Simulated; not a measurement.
# CH4 (triplet): the correlation ladder at distance H1–H2 along a hydrogen transfer = 1.041 Å, cc-pVDZ, part 2 of 2

Gaussian basis; cc-pVDZ, core rule «outside noble gas», up to 1 orbitals frozen.

### Step 11. CASSCF and MRCISD+Q, 8 electrons in 8 orbitals

The input, in.yaml:

```yaml
crystal:
  periodic: [false, false, false]
  atoms:
    - {symbol: H, position_ang: [-2.174811, 0.000000, 0.000000]}
    - {symbol: H, position_ang: [-1.133811, 0.000000, 0.000000]}
    - {symbol: C, position_ang: [0.178189, 0.000000, 0.000000]}
    - {symbol: H, position_ang: [0.592657, 0.000000, 0.996161]}
    - {symbol: H, position_ang: [0.592657, 0.000000, -0.996161]}
basis:
  gaussian: {orbitals: cc-pVDZ}
magnetization: {spin_polarized: false, initial_magnetization: 2}
correlation: {method: fic_mrcisd_q, electrons: outside_noble_gas, active_space: {window: {electrons: 8, orbitals: 8}, shells: [{species: C, l: s, shell: 2}, {species: C, l: p, shell: 2}, {species: H, l: s, shell: 1}]}}
```

Run with:

```console
$ dft run in.yaml --threads 1 --pin off --events-out ev --progress --plain --max-ram 2746MiB --backend cpu
```

The log of the run:

```text
Functional definition: HF
  name "HF"
  cite "Fock, Z. Phys. 61, 126 (1930) doi:10.1007/BF01340294"
  parent pbe
  exchange = exact_x
  correlation = 0
596 factors; integrals over basis functions are off by at most 1.8e-7 eV
mean field evaluation 1: about -1088.1499 eV, gradient 1.1e1 eV
mean field evaluation 2: about -1088.1498 eV, gradient 1.1e1 eV
mean field evaluation 4: about -1088.7535 eV, gradient 1.7e0 eV
mean field evaluation 8: about -1088.7822 eV, gradient 1.0e-1 eV
mean field -1088.78263016 eV, -40.0120236550 hartree, gradient 2.1e-6 eV, S^2 2.000000; 0 other end points of the search recorded, 0 dependent functions left out
reference -1088.78263016 eV, -40.0120236550 hartree; 6, 4 occupied and 28, 30 virtual orbitals, 596 factors
state -1090.77667115 eV, -40.0853033096 hartree
contracted CI cycle   1: correlation 0.00000000 eV, 0.0000000000 hartree, residual 1.46e1 eV
contracted CI cycle   2: correlation -2.66732719 eV, -0.0980224662 hartree, residual 2.84e0 eV
contracted CI cycle   3: correlation -2.76418977 eV, -0.1015821003 hartree, residual 5.31e-1 eV
contracted CI cycle   4: correlation -2.76779260 eV, -0.1017145021 hartree, residual 1.25e-1 eV
contracted CI cycle   5: correlation -2.76798295 eV, -0.1017214971 hartree, residual 2.97e-2 eV
contracted CI cycle   6: correlation -2.76799314 eV, -0.1017218717 hartree, residual 6.45e-3 eV
contracted CI cycle   7: correlation -2.76799362 eV, -0.1017218893 hartree, residual 1.32e-3 eV
state -1090.77667115 eV, -40.0853033096 hartree; corrected -1093.65862300 eV, -40.1912130868 hartree
Total energy: -1093.65862300 eV, -40.1912130868 hartree
Checks for a lower state left out: starts, orbital_swaps
```

Run time: 2.9 s. Hardware: 1 thread of AMD EPYC 7R13, shared host; peak memory 0.26 GiB.

From the report: 1,250 determinants; active occupations 1.98, 1.98, 1.96, 1.00, 1.00, 0.04, 0.02, 0.02.

### Step 12. CASSCF and NEVPT2, 8 electrons in 8 orbitals

Edit in.yaml of step 11 so:

```diff
@@ -11,2 +11,2 @@
 magnetization: {spin_polarized: false, initial_magnetization: 2}
-correlation: {method: fic_mrcisd_q, electrons: outside_noble_gas, active_space: {window: {electrons: 8, orbitals: 8}, shells: [{species: C, l: s, shell: 2}, {species: C, l: p, shell: 2}, {species: H, l: s, shell: 1}]}}
+correlation: {method: sc_nevpt2, electrons: outside_noble_gas, active_space: {window: {electrons: 8, orbitals: 8}, shells: [{species: C, l: s, shell: 2}, {species: C, l: p, shell: 2}, {species: H, l: s, shell: 1}]}}
```

Launched as before.

The log of the run:

```text
Functional definition: HF
  name "HF"
  cite "Fock, Z. Phys. 61, 126 (1930) doi:10.1007/BF01340294"
  parent pbe
  exchange = exact_x
  correlation = 0
596 factors; integrals over basis functions are off by at most 1.8e-7 eV
mean field evaluation 1: about -1088.1499 eV, gradient 1.1e1 eV
mean field evaluation 2: about -1088.1498 eV, gradient 1.1e1 eV
mean field evaluation 4: about -1088.7535 eV, gradient 1.7e0 eV
mean field evaluation 8: about -1088.7822 eV, gradient 1.0e-1 eV
mean field -1088.78263016 eV, -40.0120236550 hartree, gradient 2.1e-6 eV, S^2 2.000000; 0 other end points of the search recorded, 0 dependent functions left out
reference -1088.78263016 eV, -40.0120236550 hartree; 6, 4 occupied and 28, 30 virtual orbitals, 596 factors
state -1090.77667115 eV, -40.0853033096 hartree
state -1090.77667115 eV, -40.0853033096 hartree; corrected -1092.99769170 eV, -40.1669243096 hartree
Total energy: -1092.99769170 eV, -40.1669243096 hartree
Checks for a lower state left out: starts, orbital_swaps
```

Run time: 1.9 s. Hardware: 1 thread of AMD EPYC 7R13, shared host.

From the report: 1,250 determinants; active occupations 1.98, 1.98, 1.96, 1.00, 1.00, 0.04, 0.02, 0.02.

### Step 13. How many determinants matter

Natural occupations of the CASSCF valence state about the gap (report; correlated orbitals 1 to 8): 1.980, 1.978, 1.963, 1.000, 1.000, 0.037, 0.025, 0.018. The count of effectively unpaired electrons, Σ n²(2 − n)², is 2.02; a single determinant of this spin has 2.

### Step 14. Misses and costs

The yardstick is UCCSDT(Q), where the cluster series has nearly closed. Rows without a time come out of other runs: HF, MP2 and CCSD of CCSD(T), CCSDT of CCSDT(Q), CASSCF and MRCISD of the multireference runs. The times of RCCSD(T), UCCSD(T) include forces.

Differences are taken before rounding.

| method | energy from the lowest RHF (kcal/mol) | from UCCSDT(Q) (kcal/mol) | time |
| --- | --- | --- | --- |
| RHF | 0.00 | +112.72 |  |
| UHF | -9.93 | +102.78 |  |
| RMP2 | -93.55 | +19.16 |  |
| UMP2 | -92.60 | +20.11 |  |
| CISD | -105.41 | +7.31 | 0.85 s |
| RCCSD | -110.11 | +2.61 |  |
| UCCSD | -110.29 | +2.42 |  |
| RCCSD(T) | -112.26 | +0.45 | 1.1 s |
| UCCSD(T) | -112.26 | +0.45 | 1.2 s |
| BCCD(T) | -112.25 | +0.46 | 0.79 s |
| RCCSDT | -112.60 | +0.12 |  |
| UCCSDT | -112.62 | +0.09 |  |
| RCCSDT(Q) | -112.70 | +0.02 | 5.5 s |
| UCCSDT(Q) | -112.72 | 0 | 4.6 s |
| CASSCF pair | -18.93 | +93.78 |  |
| NEVPT2 pair | -95.22 | +17.50 | 0.28 s |
| MRCISD pair | -107.18 | +5.53 |  |
| MRCISD+Q pair | -112.40 | +0.31 | 0.67 s |
| CASSCF valence | -45.98 | +66.73 |  |
| NEVPT2 valence | -97.20 | +15.51 | 1.9 s |
| MRCISD valence | -109.82 | +2.90 |  |
| MRCISD+Q valence | -112.44 | +0.27 | 2.9 s |

Among the levels timed on like hardware and quicker than the yardstick, those that no quicker one beats, quickest first: NEVPT2 pair (0.28 s, +17.50 kcal/mol); MRCISD+Q pair (0.67 s, +0.31 kcal/mol); MRCISD+Q valence (2.9 s, +0.27 kcal/mol).

### Step 15. What came out

What follows sums up all 2 parts.

| quantity | value |
| --- | --- |
| UCCSDT(Q) below the RHF energy | -4.8878 eV |
| RMP2 from UCCSDT(Q) | +19.16 kcal/mol |
| UMP2 from UCCSDT(Q) | +20.11 kcal/mol |
| RCCSD from UCCSDT(Q) | +2.61 kcal/mol |
| RCCSD(T) from UCCSDT(Q) | +0.45 kcal/mol |
| UCCSD(T) from UCCSDT(Q) | +0.45 kcal/mol |
| RCCSDT(Q) from UCCSDT(Q) | +0.02 kcal/mol |
| NEVPT2 pair from UCCSDT(Q) | +17.50 kcal/mol |
| MRCISD+Q pair from UCCSDT(Q) | +0.31 kcal/mol |
| NEVPT2 valence from UCCSDT(Q) | +15.51 kcal/mol |
| levels within 1 kcal/mol (43 meV) | RCCSD(T), UCCSD(T), BCCD(T), RCCSDT, UCCSDT, RCCSDT(Q), MRCISD+Q pair, MRCISD+Q valence |
| T1 diagnostic | 0.028 |
| effectively unpaired electrons | 2.02 |

RCCSD(T) misses by +0.45 kcal/mol, 0.4 % of the correlation energy. One determinant dominates. Of the multireference levels listed MRCISD+Q valence comes nearest in total energy (+0.27 kcal/mol), which doesn't show that its space is the better one. These misses are within one basis, not against nature; the frozen cores of restricted and unrestricted runs differ, which can shift their rows.

For cost: MRCISD+Q valence gets within 0.27 kcal/mol in 2.9 s, where UCCSDT(Q) took 4.6 s; the quickest level in the cost chart, NEVPT2 pair, takes 0.28 s and misses by 17.50 kcal/mol.
